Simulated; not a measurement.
Ca: computed property card

Ca:
```cif
data_Ca4
_chemical_formula_sum 'Ca4'
_space_group_name_H-M_alt 'Fm-3m'
_space_group_IT_number 225
_space_group_name_Hall '-F 4 2 3'
_cell_length_a 5.45483
_cell_length_b 5.45483
_cell_length_c 5.45483
_cell_angle_alpha 90.000
_cell_angle_beta 90.000
_cell_angle_gamma 90.000
loop_
_atom_site_label
_atom_site_type_symbol
_atom_site_symmetry_multiplicity
_atom_site_Wyckoff_symbol
_atom_site_fract_x
_atom_site_fract_y
_atom_site_fract_z
_atom_site_occupancy
Ca1 Ca 4 a 0.00000 0.00000 0.00000 1
```
(The calculation used a cell of 1 atom; values per cell refer to that cell.)

Space group Fm-3m (No. 225), fcc (Cu type); conventional cell a = b = c = 5.455 Å, α = β = γ = 90.00°.

Method: plane-wave PAW PBEsol. Geometry: relaxed at this level of theory. Other levels are named where they apply.

Cell and energy:

| Property | Result |
|---|---|
| Volume per atom | 40.58 Å³ |
| Density | 1.64 g/cm³ |

Electronic structure:

| Property | Value |
|---|---|
| Electronic character | metallic (no gap) |
| Density of states at the Fermi level | 1.6 states/eV per atom (mean over ±0.08 eV) |

Mechanics:

| Quantity | Result |
|---|---|
| Bulk modulus (Birch–Murnaghan fit) | 17.9 GPa |
| Pressure derivative B′ | 3.0 |
| Elastic constants (relaxed ions, GPa) | C11 = 23.1, C12 = 15.7, C44 = 16.2 |
| Mechanical stability | stable (all eigenvalues of C positive) |
| Hill bulk and shear moduli | 18.1 and 9.0 GPa |
| Young's modulus | 23.2 GPa |
| Poisson's ratio | 0.29 |
| Debye temperature from the elastic constants | 227 K |

Measured values beside these (the calculation is for a static lattice, so differences also hold thermal and zero-point effects unless the basis says static lattice):

| quantity | measured | PBEsol | basis and source |
|---|---|---|---|
| a (Å) | 5.553 | 5.455 | static lattice; 0 K; as given in Gábor I. Csonka, John P. Perdew, Adrienn Ruzsinszky et al., Physical Review B (2009), arXiv:0903.4037 |
| B₀ (GPa) | 18.6 | 17.9 | static lattice; 0 K; corrected for temperature and zero-point phonon effects; sources disagree; as given in H. Levämäki, M. P. J. Punkkinen, K. Kokko et al., Physical Review B (2014), arXiv:1402.3671 |
| C44 (GPa) | 16.0 | 16.2 | temperature not stated; as given in Travis E. Jones, Mark E. Eberhart, Dennis P. Clougherty, Physical Review Letters (2010), arXiv:1012.0803 |

The cell was relaxed with PBEsol under the symmetry of its start. As this level gives no gap, shear constants depend on the k-mesh and smearing (Fermi–Dirac, 0.1 eV here).

Potentials: the earlier of the program's two PAW sets. The files were generated under PBE; for other functionals the program regenerates the frozen cores, and for LDA and PBEsol the local potential too.
